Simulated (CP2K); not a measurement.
# CH3F (fluoromethane) at PBE0/def2-TZVPP

Aim: the energy change on altering one bond length of CH3F (fluoromethane) at PBE0/def2-TZVPP, from 2 runs. 

Program for the calculation: CP2K 2026.2.

2 further runs of the same task are left out: 2 that didn't finish.

**Measured values to compare with.**

From NIST CCCBDB, for the gas: dipole moment 1.85 D.

The runs below are set against these values where they give the same quantity.

### Step 1. The structure to begin with

CH3F has 5 atoms, charge 0, and is taken as a singlet. As SMILES, `CF`. Geometry: relaxed at PBE0-D4/def2-TZVP.

Bond lengths: C1–F2 1.376 Å, C1–H3 1.092 Å, C1–H4 1.092 Å, C1–H5 1.092 Å. Angles: F2–C1–H3 109.1°, F2–C1–H4 109.1°, F2–C1–H5 109.1°, H3–C1–H4 109.9°, H3–C1–H5 109.9°, H4–C1–H5 109.9°.

### Step 2. The energy at PBE0/def2-TZVPP

molecule.xyz

```xyz
5

C     -0.050700     0.032900     0.007800
F      1.094100    -0.710500    -0.168600
H     -0.918700    -0.626900    -0.058000
H     -0.104800     0.796000    -0.772000
H     -0.019800     0.508500     0.990700
```

gas.inp

```
&GLOBAL
   PROJECT_NAME gas
   RUN_TYPE ENERGY
   PRINT_LEVEL MEDIUM
&END GLOBAL

&FORCE_EVAL
   METHOD QUICKSTEP
   &DFT
      BASIS_SET_FILE_NAME ./def2_tzvpp.basis
      POTENTIAL_FILE_NAME POTENTIAL
      CHARGE 0
      MULTIPLICITY 1
      &QS
         METHOD GAPW
         EPS_DEFAULT 1.0E-10
      &END QS
      &MGRID
         CUTOFF 280
         REL_CUTOFF 50
         NGRIDS 4
      &END MGRID
      &POISSON
         PERIODIC NONE
         POISSON_SOLVER MULTIPOLE
      &END POISSON
      &SCF
         SCF_GUESS ATOMIC
         EPS_SCF 1.0E-07
         MAX_SCF 150
         ADDED_MOS 5
         &DIAGONALIZATION
            ALGORITHM STANDARD
         &END DIAGONALIZATION
         &MIXING
            METHOD DIRECT_P_MIXING
            ALPHA 0.4
         &END MIXING
      &END SCF
      &XC
         &XC_FUNCTIONAL
            &HYB_GGA_XC_PBEH
            &END HYB_GGA_XC_PBEH
         &END XC_FUNCTIONAL
         &HF
            FRACTION 0.25
            &SCREENING
               EPS_SCHWARZ 1.0E-10
               SCREEN_ON_INITIAL_P F
            &END SCREENING
            &INTERACTION_POTENTIAL
               POTENTIAL_TYPE COULOMB
            &END INTERACTION_POTENTIAL
            &MEMORY
               MAX_MEMORY 1050
            &END MEMORY
         &END HF
      &END XC
      &PRINT
         &MOMENTS
            PERIODIC F
            REFERENCE COM
            MAX_MOMENT 1
         &END MOMENTS
         &MO ON
            ENERGIES T
            OCCUPATION_NUMBERS T
            NDIGITS 6
            &EACH
               QS_SCF 0
            &END EACH
            ADD_LAST NUMERIC
         &END MO
         &LOWDIN ON
         &END LOWDIN
         &HIRSHFELD OFF
         &END HIRSHFELD
         &MO_MOLDEN ON
            NDIGITS 8
         &END MO_MOLDEN
      &END PRINT
   &END DFT
   &SUBSYS
      &CELL
         ABC [angstrom] 9 8.5 8.8
         PERIODIC NONE
      &END CELL
      &TOPOLOGY
         COORD_FILE_NAME molecule.xyz
         COORD_FILE_FORMAT XYZ
         &CENTER_COORDINATES
         &END CENTER_COORDINATES
      &END TOPOLOGY
      &KIND C
         BASIS_SET def2-TZVPP
         POTENTIAL ALL
         LEBEDEV_GRID 194
         RADIAL_GRID 100
      &END KIND
      &KIND F
         BASIS_SET def2-TZVPP
         POTENTIAL ALL
         LEBEDEV_GRID 194
         RADIAL_GRID 100
      &END KIND
      &KIND H
         BASIS_SET def2-TZVPP
         POTENTIAL ALL
         LEBEDEV_GRID 194
         RADIAL_GRID 100
      &END KIND
   &END SUBSYS
&END FORCE_EVAL
```

Run with:

```console
$ OMP_NUM_THREADS=1 cp2k.psmp -i gas.inp > gas.out 2>&1
```

The program printed:

```text
CP2K| version string:                                       CP2K version 2026.2
[...]
 GLOBAL| Method name                                                        CP2K
[...]
 GLOBAL| Run type                                                         ENERGY
[...]
 DFT| Spin restricted Kohn-Sham (RKS) calculation                            RKS
 DFT| Multiplicity                                                             1
[...]
 DFT| Charge                                                                   0
[...]
 FUNCTIONAL| HYB_GGA_XC_PBEH:
[...]
 QS| Method:                                                                GAPW
[...]
 QS| Density cutoff [a.u.]:                                                140.0
[...]
 QS| Relative density cutoff [a.u.]:                                        25.0
[...]
                             - Atoms:                                          5
[...]
                             - Spherical basis functions:                    104
[...]
 Number of electrons:                                                         18
[...]
     1 P_Mix/Diag. 0.40E+00    5.6     0.32201486      -139.7890041986 -1.40E+02
[...]
    12 DIIS/Diag.  0.55E-06    1.2     0.00000007      -139.6548397814 -9.52E-12
  *** SCF run converged in    12 steps ***
[...]
  Overlap energy of the core charge distribution:               0.00000248322021
  Self energy of the core charge distribution:               -137.90755818045756
  Core Hamiltonian energy:                                    -10.43583157368160
  Hartree energy:                                              34.76615495929565
  Exchange-correlation energy:                                 -5.15705193503431
  Hartree-Fock Exchange energy:                                -4.07439360412818
[...]
                     Mulliken Population Analysis
 #  Atom  Element  Kind  Atomic population                           Net charge
       1     C        1          6.048780                             -0.048780
       2     F        2          9.239434                             -0.239434
       3     H        3          0.903512                              0.096488
       4     H        3          0.904117                              0.095883
       5     H        3          0.904157                              0.095843
 # Total charge                             18.000000                 -0.000000
[...]
  Dipole moment [Debye]
    X= -0.1480263E+01 Y=  0.9620463E+00 Z=  0.2288108E+00  Total=      1.7801874
 ENERGY| Total FORCE_EVAL ( QS ) energy [hartree]           -139.654839781380247
[...]
```

Run time: 20 s. Hardware: 1 thread of Arm Neoverse V1, shared host; peak memory 0.53 GiB.

### Step 3. The distorted shape at the same level

molecule.xyz

```xyz
5

C     -0.034471    -0.196017     0.241726
F      1.110329    -0.939417     0.065326
H     -0.902471    -0.855817     0.175926
H     -0.104800     0.796000    -0.772000
H     -0.003571     0.279583     1.224626
```

qs.inp

```
&GLOBAL
  PROJECT_NAME qs
  RUN_TYPE ENERGY
  PRINT_LEVEL MEDIUM
&END GLOBAL

&FORCE_EVAL
  METHOD QUICKSTEP
  &DFT
    BASIS_SET_FILE_NAME ./def2_tzvpp.basis
    POTENTIAL_FILE_NAME POTENTIAL
    CHARGE 0
    MULTIPLICITY 1
    &QS
      METHOD GAPW
      EPS_DEFAULT 1.0E-10
    &END QS
    &MGRID
      CUTOFF 280
      REL_CUTOFF 50
      NGRIDS 4
    &END MGRID
    &POISSON
      PERIODIC NONE
      POISSON_SOLVER MULTIPOLE
    &END POISSON
    &SCF
      SCF_GUESS ATOMIC
      EPS_SCF 1.0E-07
      MAX_SCF 150
      ADDED_MOS 3
      &DIAGONALIZATION
        ALGORITHM STANDARD
      &END DIAGONALIZATION
      &MIXING
        METHOD DIRECT_P_MIXING
        ALPHA 0.4
      &END MIXING
    &END SCF
    &XC
      &XC_FUNCTIONAL
        &HYB_GGA_XC_PBEH
        &END HYB_GGA_XC_PBEH
      &END XC_FUNCTIONAL
      &HF
        FRACTION 0.25
        &SCREENING
          EPS_SCHWARZ 1.0E-10
          SCREEN_ON_INITIAL_P F
        &END SCREENING
        &INTERACTION_POTENTIAL
          POTENTIAL_TYPE COULOMB
        &END INTERACTION_POTENTIAL
        &MEMORY
          MAX_MEMORY 1050
        &END MEMORY
      &END HF
    &END XC
    &PRINT
      &MOMENTS
        PERIODIC F
        REFERENCE COM
        MAX_MOMENT 1
      &END MOMENTS
      &MO ON
        ENERGIES T
        OCCUPATION_NUMBERS T
        NDIGITS 6
        &EACH
          QS_SCF 0
        &END EACH
        ADD_LAST NUMERIC
      &END MO
      &LOWDIN ON
      &END LOWDIN
      &HIRSHFELD OFF
      &END HIRSHFELD
    &END PRINT
  &END DFT
  &SUBSYS
    &CELL
      ABC [angstrom] 9 8.7 9
      PERIODIC NONE
    &END CELL
    &TOPOLOGY
      COORD_FILE_NAME molecule.xyz
      COORD_FILE_FORMAT XYZ
      &CENTER_COORDINATES
      &END CENTER_COORDINATES
    &END TOPOLOGY
    &KIND C
      BASIS_SET def2-TZVPP
      POTENTIAL ALL
      LEBEDEV_GRID 194
      RADIAL_GRID 100
    &END KIND
    &KIND F
      BASIS_SET def2-TZVPP
      POTENTIAL ALL
      LEBEDEV_GRID 194
      RADIAL_GRID 100
    &END KIND
    &KIND H
      BASIS_SET def2-TZVPP
      POTENTIAL ALL
      LEBEDEV_GRID 194
      RADIAL_GRID 100
    &END KIND
  &END SUBSYS
&END FORCE_EVAL
```

Run with:

```console
$ OMP_NUM_THREADS=1 cp2k.psmp -i qs.inp > qs.out 2>&1
```

The program printed:

```text
CP2K| version string:                                       CP2K version 2026.2
[...]
 GLOBAL| Method name                                                        CP2K
[...]
 GLOBAL| Run type                                                         ENERGY
[...]
 DFT| Spin restricted Kohn-Sham (RKS) calculation                            RKS
 DFT| Multiplicity                                                             1
[...]
 DFT| Charge                                                                   0
[...]
 FUNCTIONAL| HYB_GGA_XC_PBEH:
[...]
 QS| Method:                                                                GAPW
[...]
 QS| Density cutoff [a.u.]:                                                140.0
[...]
 QS| Relative density cutoff [a.u.]:                                        25.0
[...]
                             - Atoms:                                          5
[...]
                             - Spherical basis functions:                    104
[...]
 Number of electrons:                                                         18
[...]
     1 P_Mix/Diag. 0.40E+00    5.6     0.28237580      -139.6737861296 -1.40E+02
[...]
    13 DIIS/Diag.  0.57E-07    1.2     0.00000002      -139.6175218168 -4.26E-13
  *** SCF run converged in    13 steps ***
[...]
  Overlap energy of the core charge distribution:               0.00000165847355
  Self energy of the core charge distribution:               -137.90755818045756
  Core Hamiltonian energy:                                    -10.69184098180671
  Hartree energy:                                              34.98857002665322
  Exchange-correlation energy:                                 -5.08726322873808
  Hartree-Fock Exchange energy:                                -4.04717608402201
[...]
                     Mulliken Population Analysis
 #  Atom  Element  Kind  Atomic population                           Net charge
       1     C        1          6.046647                             -0.046647
       2     F        2          9.220017                             -0.220017
       3     H        3          0.888410                              0.111590
       4     H        3          0.955837                              0.044163
       5     H        3          0.889089                              0.110911
 # Total charge                             18.000000                 -0.000000
[...]
  Dipole moment [Debye]
    X= -0.1404112E+01 Y=  0.7024516E+00 Z=  0.4443689E+00  Total=      1.6316966
 ENERGY| Total FORCE_EVAL ( QS ) energy [hartree]           -139.617521816795573
[...]
```

It took 21 s on 1 thread of Arm Neoverse V1, shared host; peak memory 0.54 GiB.

### Step 4. Summary of results

At PBE0/def2-TZVPP:

| quantity | value |
| --- | --- |
| first shape: total energy | -139.65484 Eh |
| first shape: dipole moment | 1.78 D |
| first shape: HOMO energy | -9.80 eV |
| first shape: LUMO energy | 1.69 eV |
| first shape: HOMO–LUMO gap | 11.49 eV |
| distorted shape: total energy | -139.61752 Eh |
| distorted shape: dipole moment | 1.63 D |
| distorted shape: HOMO energy | -9.23 eV |
| distorted shape: LUMO energy | 0.74 eV |
| distorted shape: HOMO–LUMO gap | 9.97 eV |
| energy change with the C1–H4 bond stretched from 1.092 to 1.420 Å | 1.015 eV |

With the C1–H4 bond stretched from 1.092 to 1.420 Å the energy rises by 1.02 eV (98 kJ/mol). Experiment gives 1.85 D for the dipole moment (NIST CCCBDB), so the computed value is 0.07 D (4 %) too low.
